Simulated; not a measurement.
**AlB (triplet): one geometry, many settings at distance B1–Al2 = 6.908 Å**

Aim: run AlB (triplet) at one geometry under a spread of methods and options, and see what each costs and gives.

Program: an electronic-structure code, Gaussian basis. Level of theory: the settings change from run to run. These are calculated values, not measurements.

13 further runs of the same task are left out: 1 for a known fault of the program, 1 for a mislabelled method, 9 that didn't finish, 2 set aside as unsound or not needed.

### 1 What is computed

The geometry derives from a PBE0/def2-TZVP stationary point (not a proven minimum). One bond is set to the value named and the two fragments are kept rigid.

2 atoms, charge 0, spin multiplicity 3.

Atoms are counted from 1 here; the program's logs count them from 0.

No contacts short enough for the rule that draws bonds.

### 2 NEVPT4(SD)(6,6)/6-31G*

File in.yaml:

```yaml
crystal:
  periodic: [false, false, false]
  atoms:
    - {symbol: B, position_ang: [0.000000, 0.000000, 0.000000]}
    - {symbol: Al, position_ang: [0.000000, 0.000000, 6.908000]}
basis:
  gaussian: {orbitals: "6-31G*"}
magnetization: {spin_polarized: false, initial_magnetization: 2}
correlation: {method: fic_nevpt4_sd, electrons: outside_noble_gas, active_space: {window: {electrons: 6, orbitals: 6}}}
```

Launch:

```
> dft run in.yaml --threads 1 --pin off --events-out ev --progress --plain --max-ram 2393MiB
```

Log (excerpt; [...] marks lines left out):

```text
Functional definition: HF
  name "HF"
  cite "Fock, Z. Phys. 61, 126 (1930) doi:10.1007/BF01340294"
  parent pbe
[...]
304 factors; integrals over basis functions are off by at most 2.0e-4 eV
[...]
mean field -7248.41437826 eV, -266.3743152493 hartree, gradient 4.4e-7 eV, S^2 2.000000; 20 other end points of the search recorded, 0 dependent functions left out
reference -7248.41437826 eV, -266.3743152493 hartree; 10, 8 occupied and 24, 26 virtual orbitals, 304 factors
state -7249.35345931 eV, -266.4088258412 hartree
state -7249.35345931 eV, -266.4088258412 hartree; corrected -7251.19098441 eV, -266.4763536433 hartree
state -7249.07143387 eV, -266.3984615977 hartree
state -7249.07143387 eV, -266.3984615977 hartree; corrected -7251.08793755 eV, -266.4725667409 hartree
state -7249.35345931 eV, -266.4088258412 hartree; corrected -7251.19098441 eV, -266.4763536433 hartree
state -7249.07101200 eV, -266.3984460942 hartree
state -7249.07101200 eV, -266.3984460942 hartree; corrected -7251.08763742 eV, -266.4725557115 hartree
state -7249.35345931 eV, -266.4088258412 hartree; corrected -7251.19098441 eV, -266.4763536433 hartree
Total energy: -7251.19098441 eV, -266.4763536433 hartree
```

It took 7.5 s on 1 thread of Arm Neoverse N1, shared host.

From the report: 96 determinants; active occupations 2.00, 1.89, 1.00, 1.00, 0.06, 0.06.

### 3 MP2 on UHF/cc-pVDZ

File in.yaml:

```yaml
crystal:
  periodic: [false, false, false]
  atoms:
    - {symbol: B, position_ang: [0.000000, 0.000000, 0.000000]}
    - {symbol: Al, position_ang: [0.000000, 0.000000, 6.908000]}
basis:
  gaussian: {orbitals: cc-pVDZ}
magnetization: {spin_polarized: true, initial_magnetization: 2}
correlation: {method: mp2, electrons: outside_noble_gas}
output: {forces: true}
```

Same command.

Log (excerpt; [...] marks lines left out):

```text
Functional definition: HF
  name "HF"
  cite "Fock, Z. Phys. 61, 126 (1930) doi:10.1007/BF01340294"
  parent pbe
[...]
315 factors; integrals over basis functions are off by at most 1.6e-4 eV
[...]
mean field -7249.21111872 eV, -266.4035949213 hartree, gradient 1.5e-6 eV, S^2 2.021894; 23 other end points of the search recorded, 0 dependent functions left out
6 core orbitals not correlated: weight in the atoms' cores, before any rotation towards them, 1.000 or more for the frozen orbitals, at most 0.000 for the correlated occupied ones
reference -7249.21111872 eV, -266.4035949213 hartree; 4, 2 occupied and 22, 24 virtual orbitals, 315 factors
second order -1.82603368 eV of doubles, -0.00000000 eV of singles
[...]
Total energy: -7251.03715241 eV, -266.4707004214 hartree
Atom 0 at     0.000000     0.000000     0.000000 Å, force     0.000000     0.000000     0.003766 eV/Å
Atom 1 at     0.000000     0.000000     6.908000 Å, force    -0.000000     0.000000    -0.003766 eV/Å
Dipole moment:     0.000000    -0.000000     0.007961 e Å
```

Run time: 2.6 s. Hardware: 1 thread of Arm Neoverse N1, shared host.

From the report: ⟨S²⟩ of the determinant 2.022 (pure triplet: 2.00).

### 4 CCSD(T) on UHF/def2-SVPD

File in.yaml:

```yaml
crystal:
  periodic: [false, false, false]
  atoms:
    - {symbol: B, position_ang: [0.000000, 0.000000, 0.000000]}
    - {symbol: Al, position_ang: [0.000000, 0.000000, 6.908000]}
basis:
  gaussian: {orbitals: def2-SVPD}
magnetization: {spin_polarized: true, initial_magnetization: 2}
correlation: {method: ccsd_t, electrons: outside_noble_gas}
```

Same command.

Log (excerpt; [...] marks lines left out):

```text
Functional definition: HF
  name "HF"
  cite "Fock, Z. Phys. 61, 126 (1930) doi:10.1007/BF01340294"
  parent pbe
[...]
411 factors; integrals over basis functions are off by at most 3.9e-4 eV
[...]
mean field -7246.18467783 eV, -266.2923752700 hartree, gradient 2.6e-6 eV, S^2 2.027357; 31 other end points of the search recorded, 0 dependent functions left out
determinant -7246.18467783 eV, -266.2923752700 hartree, with singles and doubles -7249.06642613 eV, -266.3982775666 hartree
determinant -7246.18285403 eV, -266.2923082464 hartree, with singles and doubles -7249.06458689 eV, -266.3982099758 hartree
determinant -7246.17863301 eV, -266.2921531268 hartree, with singles and doubles -7249.06032561 eV, -266.3980533764 hartree
determinant -7246.17725769 eV, -266.2921025847 hartree, with singles and doubles -7249.05915464 eV, -266.3980103443 hartree
[...]
determinant -7246.18285403 eV, -266.2923082464 hartree, with singles and doubles -7249.06539197 eV, -266.3982395617 hartree
determinant -7246.17863301 eV, -266.2921531268 hartree, with singles and doubles -7249.06114775 eV, -266.3980835896 hartree
determinant -7246.17725769 eV, -266.2921025847 hartree, with singles and doubles -7249.05998442 eV, -266.3980408383 hartree
determinant -7246.17646780 eV, -266.2920735568 hartree, with singles and doubles -7249.06079278 eV, -266.3980705449 hartree
6 core orbitals not correlated: weight in the atoms' cores, before any rotation towards them, 1.000 or more for the frozen orbitals, at most 0.000 for the correlated occupied ones
reference -7246.18467783 eV, -266.2923752700 hartree; 4, 2 occupied and 34, 36 virtual orbitals, 411 factors
second order -1.85185965 eV of doubles, -0.00000000 eV of singles
cycle   1  -2.88240018 eV  change    1.3e-6 eV  update   4.8e-6
perturbative correction -0.04816099 eV, -0.0017698836 hartree
Total energy: -7249.11523900 eV, -266.4000714064 hartree
```

Wall time 16 s (1 thread of Arm Neoverse N1, shared host).

From the report: ⟨S²⟩ of the determinant 2.027 (pure triplet: 2.00); correlation -2.9306 eV; T1 0.015; largest double amplitude 0.14.

### 5 BCCD on UHF/cc-pVDZ

File in.yaml:

```yaml
crystal:
  periodic: [false, false, false]
  atoms:
    - {symbol: B, position_ang: [0.000000, 0.000000, 0.000000]}
    - {symbol: Al, position_ang: [0.000000, 0.000000, 6.908000]}
basis:
  gaussian: {orbitals: cc-pVDZ, fitting: {mean_field: def2-universal-jkfit}}
magnetization: {spin_polarized: true, initial_magnetization: 2}
correlation: {method: bccd, electrons: valence}
scf: {lower_state_search: off}
```

The command is unchanged.

Log (excerpt; [...] marks lines left out):

```text
Functional definition: HF
  name "HF"
  cite "Fock, Z. Phys. 61, 126 (1930) doi:10.1007/BF01340294"
  parent pbe
[...]
203 factors; integrals over basis functions are off by at most 5.2e-2 eV
[...]
mean field -7249.21113555 eV, -266.4035955396 hartree, gradient 1.1e-6 eV, S^2 2.021891; 0 other end points of the search recorded, 0 dependent functions left out
6 core orbitals not correlated: weight in the atoms' cores, before any rotation towards them, 1.000 or more for the frozen orbitals, at most 0.000 for the correlated occupied ones
reference -7249.21113555 eV, -266.4035955396 hartree; 4, 2 occupied and 22, 24 virtual orbitals, 203 factors
second order -1.82602878 eV of doubles, -0.00000000 eV of singles
cycle   1  -2.45771640 eV  change   -6.3e-1 eV  update   8.8e-2
[...]
cycle  12  -2.87438345 eV  change   -6.4e-7 eV  update   7.5e-6
Total energy: -7252.08551900 eV, -266.5092271831 hartree
Checks for a lower state left out: stability, starts, cluster_reference, orbital_swaps, neighbouring_geometries, increment
```

Wall time 0.48 s (1 thread of Arm Neoverse N1, shared host).

From the report: ⟨S²⟩ of the determinant 2.022 (pure triplet: 2.00); correlation -2.8744 eV; largest double amplitude 0.13.

### 6 MRCISD+Q(4,7)/cc-pVDZ

File in.yaml:

```yaml
crystal:
  periodic: [false, false, false]
  atoms:
    - {symbol: B, position_ang: [0.000000, 0.000000, 0.000000]}
    - {symbol: Al, position_ang: [0.000000, 0.000000, 6.908000]}
basis:
  gaussian: {orbitals: cc-pVDZ}
magnetization: {spin_polarized: false, initial_magnetization: 2}
correlation: {method: fic_mrcisd_q, electrons: outside_noble_gas, active_space: {window: {electrons: 4, orbitals: 7}, states: [{multiplicity: 3, weights: [1, 0.5]}], root: 0}}
```

Same command.

Log (excerpt; [...] marks lines left out):

```text
Functional definition: HF
  name "HF"
  cite "Fock, Z. Phys. 61, 126 (1930) doi:10.1007/BF01340294"
  parent pbe
[...]
528 factors; integrals over basis functions are off by at most 1.3e-7 eV
[...]
mean field -7249.02764926 eV, -266.3968525430 hartree, gradient 6.2e-7 eV, S^2 2.000000; 22 other end points of the search recorded, 0 dependent functions left out
reference -7249.02764926 eV, -266.3968525430 hartree; 10, 8 occupied and 22, 24 virtual orbitals, 528 factors
state -7249.99931032 eV, -266.4325604283 hartree
state -7249.90289427 eV, -266.4290172036 hartree
contracted CI cycle   1: correlation 0.00000000 eV, 0.0000000000 hartree, residual 7.64e0 eV
contracted CI cycle   2: correlation -1.93425986 eV, -0.0710827386 hartree, residual 1.71e0 eV
contracted CI cycle   3: correlation -2.04219211 eV, -0.0750491759 hartree, residual 4.25e-1 eV
[...]
contracted CI cycle   2: correlation -2.01139701 eV, -0.0739174766 hartree, residual 1.72e0 eV
contracted CI cycle   3: correlation -2.12073581 eV, -0.0779356037 hartree, residual 4.26e-1 eV
contracted CI cycle   4: correlation -2.12752375 eV, -0.0781850556 hartree, residual 8.86e-2 eV
contracted CI cycle   5: correlation -2.12777044 eV, -0.0781941214 hartree, residual 1.71e-2 eV
contracted CI cycle   6: correlation -2.12777937 eV, -0.0781944496 hartree, residual 3.26e-3 eV
contracted CI cycle   7: correlation -2.12777967 eV, -0.0781944607 hartree, residual 8.89e-4 eV
state -7249.89914233 eV, -266.4288793224 hartree; corrected -7252.22250717 eV, -266.5142614057 hartree
state -7249.99931032 eV, -266.4325604283 hartree; corrected -7252.22725503 eV, -266.5144358860 hartree
state -7249.90289427 eV, -266.4290172036 hartree; corrected -7252.22589338 eV, -266.5143858463 hartree
the orbitals are reached from a further start. From the first start the search ends at -7249.96589396 eV, -266.4313323996 hartree
Total energy: -7252.22725503 eV, -266.5144358860 hartree
```

It took 23 s on 1 thread of Arm Neoverse N1, shared host.

From the report: 441 determinants; active occupations (of the averaged states) 1.90, 1.00, 0.68, 0.36, 0.04, 0.01, 0.01.

### 7 CISD/cc-pVDZ

File in.yaml:

```yaml
crystal:
  periodic: [false, false, false]
  atoms:
    - {symbol: B, position_ang: [0.000000, 0.000000, 0.000000]}
    - {symbol: Al, position_ang: [0.000000, 0.000000, 6.908000]}
basis:
  gaussian: {orbitals: cc-pVDZ}
magnetization: {spin_polarized: false, initial_magnetization: 2}
correlation: {active_space: {ras: {orbitals: [2, 2, 22], electrons: 6, max_holes: 2, max_particles: 2}, fixed_orbitals: true}}
scf: {lower_state_search: off}
```

Same command.

Log:

```text
Functional definition: HF
  name "HF"
  cite "Fock, Z. Phys. 61, 126 (1930) doi:10.1007/BF01340294"
  parent pbe
  exchange = exact_x
  correlation = 0
these checks for a lower state are left out or cut short: stability, starts, cluster_reference, orbital_swaps, neighbouring_geometries, increment
315 factors; integrals over basis functions are off by at most 1.6e-4 eV
mean field evaluation 1: about -7244.6477 eV, gradient 8.2e0 eV
mean field evaluation 2: about -7244.6479 eV, gradient 8.2e0 eV
mean field evaluation 4: about -7248.5053 eV, gradient 3.8e0 eV
mean field evaluation 8: about -7248.9989 eV, gradient 9.5e-1 eV
mean field evaluation 16: about -7249.0274 eV, gradient 2.9e-6 eV
mean field -7249.02741307 eV, -266.3968438629 hartree, gradient 2.8e-6 eV, S^2 2.000000; 0 other end points of the search recorded, 0 dependent functions left out
reference -7249.02741307 eV, -266.3968438629 hartree; 10, 8 occupied and 22, 24 virtual orbitals, 315 factors
state -7251.89759122 eV, -266.5023209646 hartree
Total energy: -7251.89759122 eV, -266.5023209646 hartree
Checks for a lower state left out: stability, starts, cluster_reference, orbital_swaps, neighbouring_geometries, increment
```

It took 0.96 s on 1 thread of Arm Neoverse N1, shared host.

From the report: 5,296 determinants.

### 8 CCSDT(Q)/B on UHF/6-31++G**

File in.yaml:

```yaml
crystal:
  periodic: [false, false, false]
  atoms:
    - {symbol: B, position_ang: [0.000000, 0.000000, 0.000000]}
    - {symbol: Al, position_ang: [0.000000, 0.000000, 6.908000]}
basis:
  gaussian: {orbitals: "6-31++G**", fitting: {mean_field: def2-universal-jkfit}, point_charges: [{charge: -1.00, position_ang: [3.207, 0.638, -0.951]}]}
magnetization: {spin_polarized: true, initial_magnetization: 2}
correlation: {method: ccsdt_q_b, electrons: valence}
```

The command is unchanged.

Log (excerpt; [...] marks lines left out):

```text
Functional definition: HF
  name "HF"
  cite "Fock, Z. Phys. 61, 126 (1930) doi:10.1007/BF01340294"
  parent pbe
[...]
203 factors; integrals over basis functions are off by at most 8.0e-2 eV
[...]
mean field -7248.94836581 eV, -266.3939389299 hartree, gradient 1.7e-10 eV, S^2 2.023649; 37 other end points of the search recorded, 0 dependent functions left out
determinant -7248.94836581 eV, -266.3939389299 hartree, with singles and doubles -7251.67076704 eV, -266.4939853299 hartree
determinant -7248.94607661 eV, -266.3938548032 hartree, with singles and doubles -7251.66910579 eV, -266.4939242798 hartree
determinant -7248.94159829 eV, -266.3936902279 hartree, with singles and doubles -7251.66365952 eV, -266.4937241331 hartree
determinant -7248.94127397 eV, -266.3936783095 hartree, with singles and doubles -7251.66397295 eV, -266.4937356515 hartree
[...]
determinant -7248.61455514 eV, -266.3816716139 hartree, with singles and doubles -7251.35885415 eV, -266.4825227426 hartree
determinant -7248.60987094 eV, -266.3814994728 hartree, with singles and doubles -7251.35488289 eV, -266.4823768012 hartree
determinant -7248.56851800 eV, -266.3799797802 hartree, with singles and doubles -7251.31617613 eV, -266.4809543541 hartree
6 core orbitals not correlated: weight in the atoms' cores, before any rotation towards them, 1.000 or more for the frozen orbitals, at most 0.000 for the correlated occupied ones
reference -7248.94836581 eV, -266.3939389299 hartree; 4, 2 occupied and 32, 34 virtual orbitals, 203 factors
second order -1.78928206 eV of doubles, -0.00000000 eV of singles
cycle   1  -2.33510029 eV  change   -5.5e-1 eV  update   8.3e-2
[...]
cycle  72  -2.77727570 eV  change    2.5e-8 eV  update   6.4e-7
perturbative correction -0.00003607 eV, -0.0000013255 hartree
Total energy: -7251.72567758 eV, -266.4960032550 hartree
```

Wall time 39 s (1 thread of Arm Neoverse N1, shared host).

From the report: ⟨S²⟩ of the determinant 2.024 (pure triplet: 2.00); correlation -2.7773 eV; T1 0.022; largest double amplitude 0.09.

### 9 NEVPT2(4,5)/cc-pVDZ

File in.yaml:

```yaml
crystal:
  periodic: [false, false, false]
  atoms:
    - {symbol: B, position_ang: [0.000000, 0.000000, 0.000000]}
    - {symbol: Al, position_ang: [0.000000, 0.000000, 6.908000]}
basis:
  gaussian: {orbitals: cc-pVDZ}
magnetization: {spin_polarized: false, initial_magnetization: 2}
correlation: {method: sc_nevpt2, electrons: outside_noble_gas, active_space: {window: {electrons: 4, orbitals: 5}}}
accuracy: high
```

Same command.

Log (excerpt; [...] marks lines left out):

```text
Functional definition: HF
  name "HF"
  cite "Fock, Z. Phys. 61, 126 (1930) doi:10.1007/BF01340294"
  parent pbe
[...]
539 factors; integrals over basis functions are off by at most 2.3e-9 eV
[...]
mean field -7249.02764927 eV, -266.3968525433 hartree, gradient 1.6e-8 eV, S^2 2.000000; 23 other end points of the search recorded, 0 dependent functions left out
reference -7249.02764927 eV, -266.3968525433 hartree; 10, 8 occupied and 22, 24 virtual orbitals, 539 factors
state -7249.94397477 eV, -266.4305268843 hartree
state -7249.94397477 eV, -266.4305268843 hartree; corrected -7251.45576481 eV, -266.4860841434 hartree
state -7249.68135560 eV, -266.4208758077 hartree
state -7249.68135560 eV, -266.4208758077 hartree; corrected -7251.27103832 eV, -266.4792955703 hartree
state -7249.94397477 eV, -266.4305268843 hartree; corrected -7251.45576481 eV, -266.4860841434 hartree
state -7249.68130670 eV, -266.4208740108 hartree
state -7249.68130670 eV, -266.4208740108 hartree; corrected -7251.27126093 eV, -266.4793037510 hartree
state -7249.94397477 eV, -266.4305268843 hartree; corrected -7251.45576481 eV, -266.4860841434 hartree
state -7249.68138827 eV, -266.4208770085 hartree
state -7249.68138827 eV, -266.4208770085 hartree; corrected -7251.26982491 eV, -266.4792509783 hartree
state -7249.94397477 eV, -266.4305268843 hartree; corrected -7251.45576481 eV, -266.4860841434 hartree
Total energy: -7251.45576481 eV, -266.4860841434 hartree
```

Run time: 17 s. Hardware: 1 thread of Arm Neoverse N1, shared host.

From the report: 24 determinants; active occupations 1.89, 1.00, 1.00, 0.05, 0.05.

### 10 CCSD on ROHF/def2-mTZVP

File in.yaml:

```yaml
crystal:
  periodic: [false, false, false]
  atoms:
    - {symbol: B, position_ang: [0.000000, 0.000000, 0.000000]}
    - {symbol: Al, position_ang: [0.000000, 0.000000, 6.908000]}
basis:
  gaussian: {orbitals: def2-mTZVP}
magnetization: {spin_polarized: false, initial_magnetization: 2}
hamiltonian: {pseudopotentials: {relativity: none}}
correlation: {method: ccsd, electrons: valence, diis_vectors: 1}
scf: {lower_state_search: off}
```

Launched as before.

Log (excerpt; [...] marks lines left out):

```text
Functional definition: HF
  name "HF"
  cite "Fock, Z. Phys. 61, 126 (1930) doi:10.1007/BF01340294"
  parent pbe
[...]
365 factors; integrals over basis functions are off by at most 4.3e-4 eV
[...]
mean field -7249.07798576 eV, -266.3987023750 hartree, gradient 1.5e-6 eV, S^2 2.000000; 0 other end points of the search recorded, 0 dependent functions left out
6 core orbitals not correlated: weight in the atoms' cores, before any rotation towards them, 1.000 or more for the frozen orbitals, at most 0.000 for the correlated occupied ones
reference -7249.07798576 eV, -266.3987023750 hartree; 4, 2 occupied and 31, 33 virtual orbitals, 365 factors
second order -1.72190517 eV of doubles, -0.06437615 eV of singles
cycle   1  -2.30867432 eV  change   -5.2e-1 eV  update   8.0e-2
[...]
cycle  29  -2.67112930 eV  change   -1.3e-8 eV  update   7.2e-6
Total energy: -7251.74911505 eV, -266.4968645660 hartree
Checks for a lower state left out: stability, starts, cluster_reference, orbital_swaps, neighbouring_geometries, increment
```

Run time: 0.69 s. Hardware: 1 thread of Arm Neoverse N1, shared host.

From the report: correlation -2.6711 eV; T1 0.017; largest double amplitude 0.11.

### 11 The runs in one table

Where basis and cores are those of an earlier FCI/cc-pVDZ run (-7252.1499 eV), and the state is the same kind, the miss against it is given.

```
                                              level         correlated  functions  energy (eV)  from FCI (meV)    time
                             NEVPT4(SD)(6,6)/6-31G*  outside noble gas         34   -7251.1910                   7.5 s
                                 MP2 on UHF/cc-pVDZ  outside noble gas         32   -7251.0372          1112.8   2.6 s
                           CCSD(T) on UHF/def2-SVPD  outside noble gas         44   -7249.1152                    16 s
                                BCCD on UHF/cc-pVDZ            valence         32   -7252.0855            64.4  0.48 s
  MRCISD+Q(4,7)/cc-pVDZ (lowest root of an average)  outside noble gas         32   -7252.2273                    23 s
                                       CISD/cc-pVDZ  outside noble gas         32   -7251.8976           252.3  0.96 s
CCSDT(Q)/B on UHF/6-31++G** (beside a point charge)            valence         42   -7251.7257                    39 s
                                NEVPT2(4,5)/cc-pVDZ  outside noble gas         32   -7251.4558           694.1    17 s
                            CCSD on ROHF/def2-mTZVP            valence         41   -7251.7491                  0.69 s
```

### 12 Summary of results

```
quantity                                                      value
    runs                                                          9
quickest                                BCCD on UHF/cc-pVDZ, 0.48 s
 slowest  CCSDT(Q)/B on UHF/6-31++G** (beside a point charge), 39 s
```

Total energies in different bases, with other cores or another treatment of relativity can't be set against each other. CCSDT(Q)/B on UHF/6-31++G** (beside a point charge) took 80 times as long as BCCD on UHF/cc-pVDZ; the jobs differ in more than the method. Among the correlated runs with a miss given, it spans +64 to +1113 meV.
